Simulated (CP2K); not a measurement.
# PF3 (phosphorus trifluoride): PBE0/TZV2P-MOLOPT-PBE0-GTH (core potential)

What is the energy change on altering one bond length of PF3 (phosphorus trifluoride) at PBE0/TZV2P-MOLOPT-PBE0-GTH (core potential)? 

The calculation is run with CP2K 2026.2.

**The experiment to reproduce.**

From NIST CCCBDB, for the gas: dipole moment 1.03 D.

How close the calculation comes is told below.

## (1) The structure to begin with

PF3 has 4 atoms, charge 0, and is taken as a singlet. As SMILES, `FP(F)F`. The shape is that of a PBE0-D4/def2-TZVP optimisation.

Bond lengths: F1–P2 1.572 Å, P2–F3 1.572 Å, P2–F4 1.572 Å. Angles: F1–P2–F3 97.6°, F1–P2–F4 97.6°, F3–P2–F4 97.6°.

## (2) The energy at PBE0/TZV2P-MOLOPT-PBE0-GTH (core potential)

File qs.inp:

```
&GLOBAL
  PROJECT qs
  RUN_TYPE ENERGY
  PRINT_LEVEL MEDIUM
&END

&FORCE_EVAL
  METHOD QUICKSTEP
  &DFT
    BASIS_SET_FILE_NAME BASIS_MOLOPT_UZH
    BASIS_SET_FILE_NAME BASIS_ADMM_UZH
    POTENTIAL_FILE_NAME POTENTIAL_UZH
    &QS
      METHOD GPW
      EPS_DEFAULT 1.0E-10
    &END
    &MGRID
      CUTOFF 400
      REL_CUTOFF 50
      NGRIDS 4
    &END
    &POISSON
      PERIODIC NONE
      POISSON_SOLVER WAVELET
    &END
    &SCF
      SCF_GUESS ATOMIC
      EPS_SCF 1.0E-06
      MAX_SCF 100
      ADDED_MOS 10
      &DIAGONALIZATION
        ALGORITHM STANDARD
      &END
      &MIXING
        METHOD DIRECT_P_MIXING
        ALPHA 0.4
      &END
    &END
    &XC
      &XC_FUNCTIONAL
        &PBE
          SCALE_X 0.75
          SCALE_C 1.0
        &END
      &END
      &HF
        FRACTION 0.25
        &SCREENING
          EPS_SCHWARZ 1.0E-09
        &END
        &MEMORY
          MAX_MEMORY 1050
        &END
      &END
    &END
    &AUXILIARY_DENSITY_MATRIX_METHOD
      ADMM_TYPE ADMMS
      EXCH_CORRECTION_FUNC PBEX
    &END
    &PRINT
      &MOMENTS
        PERIODIC F
        REFERENCE COM
        MAX_MOMENT 1
      &END
      &MO ON
        ENERGIES T
        OCCUPATION_NUMBERS T
        NDIGITS 6
        &EACH
          QS_SCF 0
        &END
        ADD_LAST NUMERIC
      &END
      &HIRSHFELD OFF
      &END
    &END
  &END
  &SUBSYS
    &CELL
      ABC 11.9 11.9 11.9
      PERIODIC NONE
    &END
    &COORD
      UNIT bohr
      F      1.5767875    -1.2532664     1.6525655
      P     -0.5621935     0.5945078     0.7413396
      F     -2.0067002    -1.3161942    -1.0145940
      F      0.9921062     1.9751417    -1.3795001
    &END
    &TOPOLOGY
      &CENTER_COORDINATES
      &END
    &END
    &KIND F
      BASIS_SET ORB TZV2P-MOLOPT-PBE0-GTH-q7
      BASIS_SET AUX_FIT admm-tzp-q7
      POTENTIAL GTH-PBE0-q7
    &END
    &KIND P
      BASIS_SET ORB TZV2P-MOLOPT-PBE0-GTH-q5
      BASIS_SET AUX_FIT admm-tzp-q5
      POTENTIAL GTH-PBE0-q5
    &END
  &END
&END
```

Launch:

```sh
$ OMP_NUM_THREADS=1 cp2k.psmp -i qs.inp -o qs.out
```

Output:

```text
CP2K| version string:                                       CP2K version 2026.2
 CP2K| Input file name                                                    qs.inp

 GLOBAL| Basis set file name                                    BASIS_MOLOPT_UZH
 GLOBAL| Potential file name                                       POTENTIAL_UZH
 GLOBAL| Coordinate file name                                      __STD_INPUT__
 GLOBAL| Method name                                                        CP2K
 GLOBAL| Project name                                                         qs
 GLOBAL| Run type                                                         ENERGY
 GLOBAL| FFT library                                                       FFTW3
 GLOBAL| Diagonalization library                                       ScaLAPACK
 GLOBAL| Global print level                                               MEDIUM
 GLOBAL| Total number of message passing processes                             1
 GLOBAL| Number of threads for this process                                    1
 GLOBAL| CPU model name                                                  UNKNOWN

 CELL| Volume [angstrom^3]:                                          1685.159000
 CELL| Vector a [angstrom]:      11.900     0.000     0.000   |a| =    11.900000
 CELL| Vector b [angstrom]:       0.000    11.900     0.000   |b| =    11.900000
 CELL| Vector c [angstrom]:       0.000     0.000    11.900   |c| =    11.900000
 CELL| Angle (b,c), alpha [degree]:                                    90.000000
 CELL| Angle (a,c), beta  [degree]:                                    90.000000
 CELL| Angle (a,b), gamma [degree]:                                    90.000000
 CELL| Numerically orthorhombic:                                             YES
 CELL| Periodicity                                                          NONE

 GENERATE|  Preliminary Number of Bonds generated:                             0
 GENERATE|  Achieved consistency in connectivity generation.

 DFT| Spin restricted Kohn-Sham (RKS) calculation                            RKS
 DFT| Multiplicity                                                             1
 DFT| Number of spin states                                                    1
 DFT| Charge                                                                   0
 DFT| Self-interaction correction (SIC)                                       NO
 DFT| Cutoffs: density                                              1.000000E-10
 DFT|          gradient                                             1.000000E-10
 DFT|          tau                                                  1.000000E-10
 DFT|          cutoff_smoothing_range                               0.000000E+00
 DFT| XC density smoothing                                                  NONE
 DFT| XC derivatives                                                          PW

 FUNCTIONAL| PBE:

 QS| Method:                                                                 GPW
 QS| Density plane wave grid type                        NON-SPHERICAL FULLSPACE
 QS| Number of grid levels:                                                    4
 QS| Density cutoff [a.u.]:                                                200.0
 QS| Multi grid cutoff [a.u.]: 1) grid level                               200.0
 QS|                           2) grid level                                66.7
 QS|                           3) grid level                                22.2
 QS|                           4) grid level                                 7.4
 QS| Grid level progression factor:                                          3.0
 QS| Relative density cutoff [a.u.]:                                        25.0
 QS| Interaction thresholds: eps_pgf_orb:                                1.0E-05
 QS|                         eps_filter_matrix:                          0.0E+00
 QS|                         eps_core_charge:                            1.0E-12
 QS|                         eps_rho_gspace:                             1.0E-10
 QS|                         eps_rho_rspace:                             1.0E-10
 QS|                         eps_gvg_rspace:                             1.0E-05
 QS|                         eps_ppl:                                    1.0E-02
 QS|                         eps_ppnl:                                   1.0E-07

 ADMM| Specific ADMM type specified                                        ADMMS
 ADMM| Density matrix purification method                                   NONE
 ADMM| Orbital projection with charge constrain
 ADMM| Use Merlot (2014) scaling model
 ADMM| eps_filter                                                0.000000000
 ADMM| Exchange functional in correction term                               PBEX

 ATOMIC KIND INFORMATION

  1. Atomic kind: F                                     Number of atoms:       3

     Orbital Basis Set                                  TZV2P-MOLOPT-PBE0-GTH-q7

       Number of orbital shell sets:                                           1
       Number of orbital shells:                                               9
       Number of primitive Cartesian functions:                                5
       Number of Cartesian basis functions:                                   34
       Number of spherical basis functions:                                   29
       Norm type:                                                              2

     Auxiliary Fit Basis Set                                         admm-tzp-q7

[... 120 lines left out ...]
 Extrapolation method: initial_guess

 Atomic guess: The first density matrix is obtained in terms of atomic orbitals
               and electronic configurations assigned to each atomic kind

 [... atomic calculations of the guess ...]

 Re-scaling the density matrix to get the right number of electrons
                  # Electrons              Trace(P)               Scaling factor
                           26                26.000                        1.000

 Number of electrons:                                                         26
 Number of occupied orbitals:                                                 13
 Number of molecular orbitals:                                                23

 Number of orbital functions:                                                116
 Number of independent orbital functions:                                    116

 SCF WAVEFUNCTION OPTIMIZATION

  Step     Update method      Time    Convergence         Total energy    Change
  ------------------------------------------------------------------------------

     1 P_Mix/Diag. 0.40E+00    4.8     1.13727100       -76.7871449261 -7.68E+01
     2 P_Mix/Diag. 0.40E+00    3.6     0.60828927       -77.9671793975 -1.18E+00
     3 P_Mix/Diag. 0.40E+00    3.5     0.31942897       -78.5017617670 -5.35E-01
     4 P_Mix/Diag. 0.40E+00    3.5     0.19756491       -78.8206894469 -3.19E-01
     5 P_Mix/Diag. 0.40E+00    3.5     0.11500857       -79.0086232546 -1.88E-01
     6 P_Mix/Diag. 0.40E+00    3.5     0.06894672       -79.1211965172 -1.13E-01
     7 DIIS/Diag.  0.34E-02    3.5     0.04279236       -79.1886829138 -6.75E-02
     8 DIIS/Diag.  0.26E-02    3.6     0.00128438       -79.2899683804 -1.01E-01
     9 DIIS/Diag.  0.16E-02    3.5     0.00078302       -79.2899709692 -2.59E-06
    10 DIIS/Diag.  0.92E-03    3.5     0.00057755       -79.2899710323 -6.31E-08
    11 DIIS/Diag.  0.23E-03    3.5     0.00011223       -79.2899717570 -7.25E-07
    12 DIIS/Diag.  0.50E-04    3.6     0.00001170       -79.2899718028 -4.58E-08
    13 DIIS/Diag.  0.18E-04    3.5     0.00000282       -79.2899718034 -5.36E-10
    14 DIIS/Diag.  0.25E-05    3.6     0.00000068       -79.2899718035 -8.50E-11

  *** SCF run converged in    14 steps ***

  Electronic density on regular grids:        -26.0000003886       -0.0000003886
  Core density on regular grids:               25.9999999992       -0.0000000008
  Total charge density on r-space grids:       -0.0000003894
  Total charge density g-space grids:          -0.0000003894

  Overlap energy of the core charge distribution:               0.00000000477653
  Self energy of the core charge distribution:               -213.91397807202355
  Core Hamiltonian energy:                                     58.27426617533213
  Hartree energy:                                              92.00405264900694
  Exchange-correlation energy:                                -12.01068228921750
  Hartree-Fock Exchange energy:                                -3.64363027133745

  Total energy:                                               -79.28997180346289

 MO| EIGENVALUES AND OCCUPATION NUMBERS
 MO|
 MO|  Index      Eigenvalue [a.u.]        Eigenvalue [eV]             Occupation
 MO|      1              -1.334449             -36.312204               2.000000
 MO|      2              -1.282603             -34.901406               2.000000
 MO|      3              -1.282537             -34.899618               2.000000
[... 19 lines of this table left out ...]
 MO|     23               0.354585               9.648742               0.000000
 MO| Sum:                                                              26.000000
 MO| E(Fermi):           -0.341308 a.u.         -9.287469 eV
 MO| Band gap:            0.333205 a.u.          9.066959 eV

 !-----------------------------------------------------------------------------!
                     Mulliken Population Analysis

 #  Atom  Element  Kind  Atomic population                           Net charge
       1     F        1          7.298628                             -0.298628
       2     P        2          4.104267                              0.895733
       3     F        1          7.298622                             -0.298622
       4     F        1          7.298483                             -0.298483
 # Total charge                             26.000000                  0.000000

 !-----------------------------------------------------------------------------!

 ELECTRIC/MAGNETIC MOMENTS
  Reference Point [Bohr]             11.38229453     10.99536885     11.20821674
  Charges
    Electronic=    -26.00000000    Core=    26.00000000    Total=     0.00000000
  Dipoles are based on the traditional operator.
  Dipole moment [Debye]
    X= -0.5176532E+00 Y=  0.5469582E+00 Z=  0.6822751E+00  Total=      1.0161828

 ENERGY| Total FORCE_EVAL ( QS ) energy [hartree]            -79.289971803462890

 MEMORY| Estimated peak process memory [MiB]                                1266

 -------------------------------------------------------------------------------
 ----                             MULTIGRID INFO                            ----
 -------------------------------------------------------------------------------
 count for grid        1:          12826          cutoff [a.u.]          200.00
 count for grid        2:           8573          cutoff [a.u.]           66.67
 count for grid        3:           6311          cutoff [a.u.]           22.22
 count for grid        4:           1115          cutoff [a.u.]            7.41
 total gridlevel count  :          28825

 -------------------------------------------------------------------------------
 -                                                                             -
 -                                T I M I N G                                  -
 -                                                                             -
 -------------------------------------------------------------------------------
 SUBROUTINE                       CALLS  ASD         SELF TIME        TOTAL TIME
                                MAXIMUM       AVERAGE  MAXIMUM  AVERAGE  MAXIMUM
 CP2K                                 1  1.0    0.209    0.209   52.572   52.572
 qs_energies                          1  2.0    0.000    0.000   51.547   51.547
 scf_env_do_scf                       1  3.0    0.000    0.000   50.958   50.958
 scf_env_do_scf_inner_loop           14  4.0    0.001    0.001   50.958   50.958
 qs_ks_update_qs_env                 14  5.0    0.000    0.000   47.401   47.401
 rebuild_ks_matrix                   14  6.0    0.000    0.000   47.400   47.400
 qs_ks_build_kohn_sham_matrix        14  7.0    0.002    0.002   47.400   47.400
 fft_wrap_pw1pw2                    496 10.7    0.008    0.008   33.320   33.320
 fft_wrap_pw1pw2_200                325 11.9    3.808    3.808   32.158   32.158
 qs_vxc_create                       28  8.0    0.001    0.001   28.575   28.575
 xc_vxc_pw_create                    28  9.0    0.434    0.434   28.575   28.575
 fft3d_s                            497 12.7   18.376   18.376   18.387   18.387
 xc_pw_derive                       168 11.0    0.002    0.002   17.971   17.971
 xc_rho_set_and_dset_create          28 10.0    0.292    0.292   15.134   15.134
 xc_pw_divergence                    28 10.0    0.001    0.001   12.870   12.870
 -------------------------------------------------------------------------------

 -------------------------------------------------------------------------------
```

Wall time 53 s (1 thread of Arm Neoverse V2, shared host); peak memory 1.3 GiB.

[end of part 1 of 2]
